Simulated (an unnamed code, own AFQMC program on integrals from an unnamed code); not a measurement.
# CH₃B (singlet): AFQMC on the coupled-cluster ladder as a fragment species, def2-TZVP

How near does AFQMC come to the top of the ladder for CH₃B (singlet)?

The runs use the unnamed code, Gaussian basis, and an in-house AFQMC program on its integrals; all values are calculated; def2-TZVP, frozen cores.

Plan: CCSD(T) on RHF; PBE (unrestricted); CCSDT(Q) on RHF; CCSD(T) on RHF; CCSD(T) on RHF; r2SCAN (unrestricted); PBE0 (unrestricted); B3LYP (unrestricted); wB97M-V (unrestricted); B2PLYP (unrestricted); Phaseless AFQMC, CISD trial on RHF; UHF; CCSD(T) on UHF; CCSDT(Q) on UHF; Phaseless AFQMC, CISD trial on UHF.

## (1) The geometry

The geometry is a PBE0/def2-SVP stationary point (not a proven minimum).

5 atoms, charge 0, spin multiplicity 1.

Atoms are counted from 1 here; the program's logs count them from 0.

Bond lengths: C1–B2 1.537 Å, C1–H3 1.105 Å, C1–H4 1.105 Å, C1–H5 1.105 Å. Angles: B2–C1–H3 109.8°, B2–C1–H4 109.9°, B2–C1–H5 109.8°, H3–C1–H4 109.1°, H3–C1–H5 109.1°, H4–C1–H5 109.1°.

## (2) CCSD(T) on RHF

Contents of in.yaml:

```yaml
crystal:
  periodic: [false, false, false]
  atoms:
    - {symbol: C, position_ang: [-0.392854, 0.352235, -0.266162]}
    - {symbol: B, position_ang: [-0.073200, -1.007419, 0.375869]}
    - {symbol: H, position_ang: [-1.166232, 0.873236, 0.327409]}
    - {symbol: H, position_ang: [0.519256, 0.975646, -0.299527]}
    - {symbol: H, position_ang: [-0.766770, 0.201703, -1.295389]}
basis:
  gaussian: {orbitals: def2-TZVP}
magnetization: {spin_polarized: false}
correlation: {method: ccsd_t, electrons: outside_noble_gas, hamiltonian_folder: ham}
```

Launch:

```sh
$ dft run in.yaml --threads 1 --pin off --events-out ev --progress --plain --max-ram 16896MiB --backend cuda --devices 0, --max-vram 18GiB
```

The program printed:

```text
Functional definition: HF
  name "HF"
  cite "Fock, Z. Phys. 61, 126 (1930) doi:10.1007/BF01340294"
  parent pbe
  exchange = exact_x
  correlation = 0
538 factors; integrals over basis functions are off by at most 1.3e-3 eV
mean field evaluation 1: about -1745.3715 eV, gradient 2.6e1 eV
mean field evaluation 2: about -1745.3716 eV, gradient 2.6e1 eV
mean field evaluation 4: about -1747.2382 eV, gradient 2.4e0 eV
mean field evaluation 8: about -1747.2759 eV, gradient 9.1e-2 eV
mean field evaluation 16: about -1747.2757 eV, gradient 3.6e-1 eV
mean field -1747.27594838 eV, -64.2112067567 hartree, gradient 2.0e-6 eV, S^2 0.000000; 0 other end points of the search recorded, 0 dependent functions left out; unrestricted orbitals would lower it
2 core orbitals not correlated: weight in the atoms' cores, before any rotation towards them, 1.000 or more for the frozen orbitals, at most 0.000 for the correlated occupied ones
reference -1747.27594838 eV, -64.2112067567 hartree; 5, 5 occupied and 73, 73 virtual orbitals, 538 factors
second order -6.53675207 eV of doubles, -0.00000000 eV of singles
cycle   1  -7.12941232 eV  change   -5.9e-1 eV  update   7.2e-2
cycle   2  -7.42513080 eV  change   -3.0e-1 eV  update   3.1e-2
cycle   3  -7.47428573 eV  change   -4.9e-2 eV  update   1.3e-2
cycle   4  -7.47143698 eV  change    2.8e-3 eV  update   4.6e-3
cycle   5  -7.47187005 eV  change   -4.3e-4 eV  update   1.4e-3
cycle   6  -7.47200892 eV  change   -1.4e-4 eV  update   5.2e-4
cycle   7  -7.47212296 eV  change   -1.1e-4 eV  update   1.5e-4
cycle   8  -7.47217159 eV  change   -4.9e-5 eV  update   3.8e-5
cycle   9  -7.47216264 eV  change    9.0e-6 eV  update   1.1e-5
perturbative correction -0.26514734 eV, -0.0097439849 hartree
Total energy: -1755.01325835 eV, -64.4955476536 hartree
```

It took 1.8 s on 1 × NVIDIA H100 80GB HBM3 with 1 thread of AMD EPYC 7R13 (Zen 3), shared host; peak host memory 1.8 GiB.

From the report: correlation -7.7373 eV; T1 0.013; largest double amplitude 0.10.

This run also writes the integrals to the folder ham.

## (3) PBE (unrestricted)

in.yaml: that of step 2 with these lines changed.

```diff
@@ -10,3 +10,4 @@
   gaussian: {orbitals: def2-TZVP}
-magnetization: {spin_polarized: false}
-correlation: {method: ccsd_t, electrons: outside_noble_gas, hamiltonian_folder: ham}
+magnetization: {spin_polarized: true, initial_magnetization: 0}
+hamiltonian: {xc: {name: PBE}}
+output: {orbitals: {seedname: orbitals}}
```

Launch:

```sh
$ dft run in.yaml --threads 1 --pin off --events-out ev --progress --plain --max-ram 5632MiB --backend cpu
```

The program printed:

```text
Functional definition: PBE
  name "PBE"
  cite "Perdew, Burke & Ernzerhof, Phys. Rev. Lett. 77, 3865 (1996) doi:10.1103/PhysRevLett.77.3865"
  parent pbe
  parameter kappa = 0.804
  parameter beta = 0.06672455060314922
  exchange = pbe_x(kappa = kappa, mu = beta*pi^2/3)
  correlation = pbe_c(beta = beta)
481 factors; their error is unknown
mean field evaluation 1: about -1748.8297 eV, gradient 4.2e1 eV
mean field evaluation 2: about -1740.4654 eV, gradient 5.2e1 eV
mean field evaluation 4: about -1756.4952 eV, gradient 2.3e0 eV
mean field evaluation 8: about -1756.5224 eV, gradient 3.4e-2 eV
mean field evaluation 16: about -1756.5224 eV, gradient 1.8e-5 eV
mean field -1756.52244866 eV, -64.5510093745 hartree, gradient 3.4e-6 eV, S^2 0.000000; 2 other end points of the search recorded, 0 dependent functions left out
reference -1756.52248231 eV, -64.5510106111 hartree; 7, 7 occupied and 73, 73 virtual orbitals, 481 factors
Total energy: -1756.52248231 eV, -64.5510106111 hartree
```

It took 2 s on 1 thread of AMD EPYC 7R13 (Zen 3), shared host; peak memory 1.8 GiB.

From the report: ⟨S²⟩ of the determinant 0.000 (pure singlet: 0.00).

## (4) CCSDT(Q) on RHF

in.yaml: that of step 3 with these lines changed.

```diff
@@ -10,4 +10,3 @@
   gaussian: {orbitals: def2-TZVP}
-magnetization: {spin_polarized: true, initial_magnetization: 0}
-hamiltonian: {xc: {name: PBE}}
-output: {orbitals: {seedname: orbitals}}
+magnetization: {spin_polarized: false}
+correlation: {method: ccsdt_q, electrons: outside_noble_gas}
```

Launch:

```sh
$ dft run in.yaml --threads 1 --pin off --events-out ev --progress --plain --max-ram 16896MiB --backend cuda --devices 0, --max-vram 18GiB
```

The program printed (excerpt; [...] marks lines left out):

```text
Functional definition: HF
  name "HF"
  cite "Fock, Z. Phys. 61, 126 (1930) doi:10.1007/BF01340294"
  parent pbe
[...]
1097 factors; integrals over basis functions are off by at most 2.0e-7 eV
[...]
mean field -1747.27594882 eV, -64.2112067729 hartree, gradient 2.0e-6 eV, S^2 0.000000; 0 other end points of the search recorded, 0 dependent functions left out; unrestricted orbitals would lower it
2 core orbitals not correlated: weight in the atoms' cores, before any rotation towards them, 1.000 or more for the frozen orbitals, at most 0.000 for the correlated occupied ones
reference -1747.27594882 eV, -64.2112067729 hartree; 5, 5 occupied and 73, 73 virtual orbitals, 1097 factors
second order -6.53678052 eV of doubles, -0.00000000 eV of singles
cycle   1  -7.12940179 eV  change   -5.9e-1 eV  update   8.2e-2
[...]
cycle  15  -7.75900570 eV  change   -3.3e-7 eV  update   2.4e-7
perturbative correction -0.01077220 eV, -0.0003958712 hartree
Total energy: -1755.04572672 eV, -64.4967408443 hartree
```

Wall time 3.1 s (1 × NVIDIA H100 80GB HBM3 with 1 thread of AMD EPYC 7R13 (Zen 3), shared host); peak host memory 1.8 GiB.

From the report: correlation -7.7698 eV; T1 0.013; largest double amplitude 0.10.

## (5) CCSD(T) on RHF

in.yaml: that of step 4 with these lines changed.

```diff
@@ -9,4 +9,4 @@
 basis:
-  gaussian: {orbitals: def2-TZVP}
+  gaussian: {orbitals: def2-TZVPP}
 magnetization: {spin_polarized: false}
-correlation: {method: ccsdt_q, electrons: outside_noble_gas}
+correlation: {method: ccsd_t, electrons: outside_noble_gas}
```

Same command.

The program printed (excerpt; [...] marks lines left out):

```text
Functional definition: HF
  name "HF"
  cite "Fock, Z. Phys. 61, 126 (1930) doi:10.1007/BF01340294"
  parent pbe
[...]
605 factors; integrals over basis functions are off by at most 9.5e-4 eV
[...]
mean field -1747.30339579 eV, -64.2122154305 hartree, gradient 3.0e-6 eV, S^2 0.000000; 0 other end points of the search recorded, 0 dependent functions left out; unrestricted orbitals would lower it
2 core orbitals not correlated: weight in the atoms' cores, before any rotation towards them, 1.000 or more for the frozen orbitals, at most 0.000 for the correlated occupied ones
reference -1747.30339579 eV, -64.2122154305 hartree; 5, 5 occupied and 97, 97 virtual orbitals, 605 factors
second order -6.74678527 eV of doubles, -0.00000000 eV of singles
cycle   1  -7.30999371 eV  change   -5.6e-1 eV  update   7.1e-2
[...]
cycle   9  -7.64879714 eV  change    1.0e-5 eV  update   1.1e-5
perturbative correction -0.27721231 eV, -0.0101873644 hartree
Total energy: -1755.22940523 eV, -64.5034909051 hartree
```

Run time: 2 s. Hardware: 1 × NVIDIA H100 80GB HBM3 with 1 thread of AMD EPYC 7R13 (Zen 3), shared host; peak host memory 1.8 GiB.

From the report: correlation -7.9260 eV; T1 0.013; largest double amplitude 0.10.

## (6) CCSD(T) on RHF

in.yaml: that of step 5 with these lines changed.

```diff
@@ -9,3 +9,3 @@
 basis:
-  gaussian: {orbitals: def2-TZVPP}
+  gaussian: {orbitals: "def2-QZVPP.json"}
 magnetization: {spin_polarized: false}
```

The command is unchanged.

The program printed (excerpt; [...] marks lines left out):

```text
Functional definition: HF
  name "HF"
  cite "Fock, Z. Phys. 61, 126 (1930) doi:10.1007/BF01340294"
  parent pbe
[...]
1207 factors; integrals over basis functions are off by at most 8.0e-4 eV
[...]
mean field -1747.37949944 eV, -64.2150121880 hartree, gradient 2.6e-6 eV, S^2 0.000000; 0 other end points of the search recorded, 0 dependent functions left out; unrestricted orbitals would lower it
2 core orbitals not correlated: weight in the atoms' cores, before any rotation towards them, 1.000 or more for the frozen orbitals, at most 0.000 for the correlated occupied ones
reference -1747.37949944 eV, -64.2150121880 hartree; 5, 5 occupied and 197, 197 virtual orbitals, 1207 factors
second order -7.18313344 eV of doubles, -0.00000000 eV of singles
cycle   1  -7.64184412 eV  change   -4.6e-1 eV  update   7.1e-2
[...]
cycle  10  -7.98436780 eV  change    6.5e-6 eV  update   4.6e-6
perturbative correction -0.30291383 eV, -0.0111318779 hartree
Total energy: -1755.66678107 eV, -64.5195641707 hartree
```

Wall time 2.4 s (1 × NVIDIA H100 80GB HBM3 with 1 thread of AMD EPYC 7R13 (Zen 3), shared host); peak host memory 1.8 GiB.

From the report: correlation -8.2873 eV; T1 0.013; largest double amplitude 0.08.

## (7) r2SCAN (unrestricted)

in.yaml: that of step 6 with these lines changed.

```diff
@@ -9,4 +9,4 @@
 basis:
-  gaussian: {orbitals: "def2-QZVPP.json"}
-magnetization: {spin_polarized: false}
-correlation: {method: ccsd_t, electrons: outside_noble_gas}
+  gaussian: {orbitals: def2-TZVP}
+magnetization: {spin_polarized: true, initial_magnetization: 0}
+hamiltonian: {xc: {name: r2SCAN}}
```

Launch:

```sh
$ dft run in.yaml --threads 1 --pin off --events-out ev --progress --plain --max-ram 5632MiB --backend cpu
```

The program printed (excerpt; [...] marks lines left out):

```text
Functional definition: r2SCAN
  name "r2SCAN"
  cite "Furness, Kaplan, Ning, Perdew & Sun, J. Phys. Chem. Lett. 11, 8208 (2020) doi:10.1021/acs.jpclett.0c02405"
  cite "Furness, Kaplan, Ning, Perdew & Sun, J. Phys. Chem. Lett. 11, 9248 (2020) doi:10.1021/acs.jpclett.0c03077"
  parent r2scan
[...]
481 factors; their error is unknown
[...]
mean field -1758.04685731 eV, -64.6070303592 hartree, gradient 7.6e-6 eV, S^2 0.154044; 6 other end points of the search recorded, 0 dependent functions left out
reference -1758.04687072 eV, -64.6070308519 hartree; 7, 7 occupied and 73, 73 virtual orbitals, 481 factors
Total energy: -1758.04687072 eV, -64.6070308519 hartree
```

Run time: 19 s. Hardware: 1 thread of AMD EPYC 7R13 (Zen 3), shared host; peak memory 1.8 GiB.

From the report: ⟨S²⟩ of the determinant 0.154 (pure singlet: 0.00).

## (8) PBE0 (unrestricted)

in.yaml: that of step 7 with these lines changed.

```diff
@@ -11,2 +11,3 @@
 magnetization: {spin_polarized: true, initial_magnetization: 0}
-hamiltonian: {xc: {name: r2SCAN}}
+hamiltonian: {xc: {name: PBE0}}
+output: {orbitals: {seedname: orbitals}}
```

The command is unchanged.

The program printed:

```text
Functional definition: PBE0
  name "PBE0"
  cite "Adamo & Barone, J. Chem. Phys. 110, 6158 (1999) doi:10.1063/1.478522"
  cite "Perdew, Burke & Ernzerhof, Phys. Rev. Lett. 77, 3865 (1996) doi:10.1103/PhysRevLett.77.3865"
  parent pbe
  parameter a = 0.25
  parameter kappa = 0.804
  parameter beta = 0.06672455060314922
  exchange = (1 - a)*pbe_x(kappa = kappa, mu = beta*pi^2/3) + a*exact_x
  correlation = pbe_c(beta = beta)
481 factors; their error is unknown
mean field evaluation 1: about -1752.0063 eV, gradient 3.3e1 eV
mean field evaluation 2: about -1751.1710 eV, gradient 3.3e1 eV
mean field evaluation 4: about -1756.9223 eV, gradient 6.3e-1 eV
mean field evaluation 8: about -1756.9181 eV, gradient 3.8e-3 eV
mean field evaluation 16: about -1756.9181 eV, gradient 3.9e-5 eV
mean field -1756.91808390 eV, -64.5655487014 hartree, gradient 4.5e-6 eV, S^2 0.000000; 2 other end points of the search recorded, 0 dependent functions left out
reference -1756.91810878 eV, -64.5655496160 hartree; 7, 7 occupied and 73, 73 virtual orbitals, 481 factors
Total energy: -1756.91810878 eV, -64.5655496160 hartree
```

It took 2.2 s on 1 thread of AMD EPYC 7R13 (Zen 3), shared host; peak memory 1.8 GiB.

From the report: ⟨S²⟩ of the determinant 0.000 (pure singlet: 0.00).

## (9) B3LYP (unrestricted)

in.yaml: that of step 8 with these lines changed.

```diff
@@ -11,3 +11,2 @@
 magnetization: {spin_polarized: true, initial_magnetization: 0}
-hamiltonian: {xc: {name: PBE0}}
-output: {orbitals: {seedname: orbitals}}
+hamiltonian: {xc: {name: B3LYP}}
```

The command is unchanged.

The program printed (excerpt; [...] marks lines left out):

```text
Functional definition: B3LYP
  name "B3LYP"
  cite "Stephens, Devlin, Chabalowski & Frisch, J. Phys. Chem. 98, 11623 (1994) doi:10.1021/j100096a001"
  cite "Becke, Phys. Rev. A 38, 3098 (1988) doi:10.1103/PhysRevA.38.3098"
  cite "Lee, Yang & Parr, Phys. Rev. B 37, 785 (1988) doi:10.1103/PhysRevB.37.785"
  cite "Vosko, Wilk & Nusair, Can. J. Phys. 58, 1200 (1980) doi:10.1139/p80-159"
[...]
481 factors; their error is unknown
[...]
mean field -1759.69102543 eV, -64.6674524231 hartree, gradient 8.2e-6 eV, S^2 0.000000; 2 other end points of the search recorded, 0 dependent functions left out
reference -1759.69123016 eV, -64.6674599467 hartree; 7, 7 occupied and 73, 73 virtual orbitals, 481 factors
Total energy: -1759.69123016 eV, -64.6674599467 hartree
```

Run time: 2.2 s. Hardware: 1 thread of AMD EPYC 7R13 (Zen 3), shared host; peak memory 1.8 GiB.

From the report: ⟨S²⟩ of the determinant 0.000 (pure singlet: 0.00).

## (10) wB97M-V (unrestricted)

in.yaml: that of step 9 with these lines changed.

```diff
@@ -11,2 +11,3 @@
 magnetization: {spin_polarized: true, initial_magnetization: 0}
-hamiltonian: {xc: {name: B3LYP}}
+hamiltonian: {xc: {name: wB97M-V}}
+output: {orbitals: {seedname: orbitals}}
```

Same command.

The program printed (excerpt; [...] marks lines left out):

```text
Functional definition: wB97M-V
  name "wB97M-V"
  cite "Mardirossian & Head-Gordon, J. Chem. Phys. 144, 214110 (2016) doi:10.1063/1.4952647"
  cite "Becke, J. Chem. Phys. 107, 8554 (1997) doi:10.1063/1.475007"
  cite "Vydrov & Van Voorhis, J. Chem. Phys. 133, 244103 (2010) doi:10.1063/1.3521275"
  # Of w^i u^j: cxij and so on, Table III.
[...]
  gx(w, u) = 1 - cx + cx01*u + cx10*w
  gss(w, u) = css00 + css04*u^4 + css10*w + css20*w^2 + css43*w^4*u^3
  gos(w, u) = cos00 + cos10*w + (cos20 + cos21*u)*w^2 + (cos60 + cos61*u)*w^6
[...]
      + integral(e_c_pw_mod_opposite_spin*gos(b97_w_opposite, b97_u_opposite)) + vv10(b, c)
481 factors; their error is unknown
148 factors; integrals over basis functions are off by at most 1.6e-5 eV
[...]
mean field -1758.44210257 eV, -64.6215553545 hartree, gradient 7.2e-5 eV, S^2 0.000000; 2 other end points of the search recorded, 0 dependent functions left out
reference -1758.44214073 eV, -64.6215567569 hartree; 7, 7 occupied and 73, 73 virtual orbitals, 481 factors
Total energy: -1758.44214073 eV, -64.6215567569 hartree
```

Wall time 3 s (1 thread of AMD EPYC 7R13 (Zen 3), shared host); peak memory 1.8 GiB.

From the report: ⟨S²⟩ of the determinant 0.000 (pure singlet: 0.00).

## (11) B2PLYP (unrestricted)

in.yaml: that of step 10 with these lines changed.

```diff
@@ -11,3 +11,3 @@
 magnetization: {spin_polarized: true, initial_magnetization: 0}
-hamiltonian: {xc: {name: wB97M-V}}
-output: {orbitals: {seedname: orbitals}}
+hamiltonian: {xc: {name: B2PLYP}}
+correlation: {electrons: outside_noble_gas}
```

Same command.

The program printed (excerpt; [...] marks lines left out):

```text
Functional definition: B2PLYP
  name "B2PLYP"
  cite "Grimme, J. Chem. Phys. 124, 034108 (2006) doi:10.1063/1.2148954"
  cite "Becke, Phys. Rev. A 38, 3098 (1988) doi:10.1103/PhysRevA.38.3098"
  cite "Lee, Yang & Parr, Phys. Rev. B 37, 785 (1988) doi:10.1103/PhysRevB.37.785"
[...]
538 factors; integrals over basis functions are off by at most 1.3e-3 eV
[...]
mean field -1755.38675009 eV, -64.5092732218 hartree, gradient 2.6e-6 eV, S^2 0.000000; 4 other end points of the search recorded, 0 dependent functions left out
2 core orbitals not correlated: weight in the atoms' cores, before any rotation towards them, 1.000 or more for the frozen orbitals, at most 0.000 for the correlated occupied ones
reference -1755.38687868 eV, -64.5092779477 hartree; 5, 5 occupied and 73, 73 virtual orbitals, 538 factors
second order -8.05039639 eV of doubles, -0.00000000 eV of singles
Total energy: -1757.56048571 eV, -64.5891565326 hartree
```

It took 3.7 s on 1 thread of AMD EPYC 7R13 (Zen 3), shared host; peak memory 1.8 GiB.

From the report: ⟨S²⟩ of the determinant 0.000 (pure singlet: 0.00).

## (12) Phaseless AFQMC, CISD trial on RHF

It reads the integrals that the CCSD(T) run on this determinant wrote.

Launch:

```sh
$ afqmc ham --method phaseless --trial cisd --walkers 4000 --populations 20 --least-time 60 --time-step 0.005 --steps-per-block 50 --equilibration-blocks 28 --max-blocks 4000 --target-error 0.00019 --factor-cut 1e-05 --seed 9353 --release-times 0.24,0.51,0.99,1.62,2.4 --release-step 0.03 --release-every 3 --taylor-order 6
```

The program printed:

```text
orbitals 78  electrons 5 5  factors 538 of 538
reference energy -64.21120676 Eh
CCSD correlation -0.27459706 Eh in 10 cycles, weight of the determinant in the CISD state 0.8687
energy of the start -64.485799 Eh
 block  time / (1/Eh)  mean weight  energy / Eh
     1     0.250  1.0000  -64.483079
     2     0.500  0.9996  -64.485941
     3     0.750  0.9998  -64.488355
     4     1.000  0.9999  -64.490115
     5     1.250  1.0003  -64.491846
     6     1.500  1.0000  -64.493699
     7     1.750  0.9998  -64.493639
     8     2.000  1.0000  -64.494309
     9     2.250  1.0000  -64.494728
    10     2.500  1.0002  -64.495122
    11     2.750  1.0001  -64.495253
    12     3.000  1.0001  -64.495042
    13     3.250  0.9997  -64.495299
    14     3.500  0.9996  -64.495689
    15     3.750  1.0003  -64.495708
    16     4.000  0.9998  -64.495354
    17     4.250  0.9999  -64.496283
    18     4.500  1.0000  -64.496033
    19     4.750  0.9998  -64.496372
    20     5.000  1.0000  -64.495885
    21     5.250  1.0001  -64.495955
    22     5.500  1.0002  -64.496061
    23     5.750  1.0003  -64.496421
    24     6.000  0.9999  -64.495770
    25     6.250  1.0001  -64.496124
    26     6.500  0.9995  -64.496729
    27     6.750  0.9999  -64.496483
    28     7.000  0.9998  -64.496227
    29     7.250  1.0001  -64.495746
    30     7.500  1.0001  -64.495994
    31     7.750  1.0001  -64.495498
    32     8.000  1.0001  -64.495108
    33     8.250  1.0002  -64.494694
    34     8.500  1.0002  -64.495335
    35     8.750  1.0000  -64.496089
    36     9.000  1.0001  -64.496701
    37     9.250  1.0001  -64.496604
    38     9.500  1.0000  -64.496099
    39     9.750  0.9999  -64.496346
    40    10.000  1.0004  -64.497067
    41    10.250  1.0003  -64.495965
    42    10.500  0.9999  -64.496431
    43    10.750  0.9999  -64.495615
    44    11.000  1.0002  -64.496272
    45    11.250  0.9999  -64.495970
    46    11.500  1.0003  -64.495044
    47    11.750  1.0002  -64.496121
    48    12.000  1.0003  -64.496263
    49    12.250  0.9999  -64.495714
    50    12.500  1.0002  -64.496661
    51    12.750  1.0000  -64.497472
    52    13.000  0.9998  -64.497084
    53    13.250  1.0000  -64.496985
    54    13.500  1.0000  -64.496995
    55    13.750  1.0000  -64.496897
    56    14.000  1.0000  -64.496062
    57    14.250  0.9999  -64.496081
    58    14.500  1.0003  -64.497285
    59    14.750  0.9999  -64.496215
    60    15.000  0.9998  -64.495712
    61    15.250  1.0001  -64.495623
    62    15.500  1.0002  -64.496085
    63    15.750  1.0001  -64.496338
    64    16.000  1.0001  -64.496855
    65    16.250  1.0001  -64.495528
    66    16.500  0.9997  -64.495865
    67    16.750  0.9998  -64.496454
    68    17.000  0.9997  -64.496043
    69    17.250  1.0002  -64.496282
    70    17.500  1.0003  -64.495452
    71    17.750  1.0002  -64.495656
    72    18.000  1.0001  -64.496013
    73    18.250  1.0000  -64.496695
    74    18.500  0.9999  -64.497165
    75    18.750  0.9997  -64.496912
    76    19.000  0.9998  -64.496379
    77    19.250  1.0002  -64.497744
    78    19.500  1.0000  -64.497495
error from the spread of 20 populations
released: time / (1/Eh)  energy / Eh  error  mean overlap
  0.24  -64.496382  0.000108  0.9991
  0.51  -64.496495  0.000123  1.0010
  0.99  -64.496705  0.000143  0.9992
  1.62  -64.496788  0.000134  0.9932
  2.40  -64.497147  0.000196  0.9784
energy -64.496254 +/- 0.000142 Eh
```

Energy -1755.0325 ± 0.0039 eV. Caveats: constraint bias not in the error.

(Part 1 of 2 ends here.)
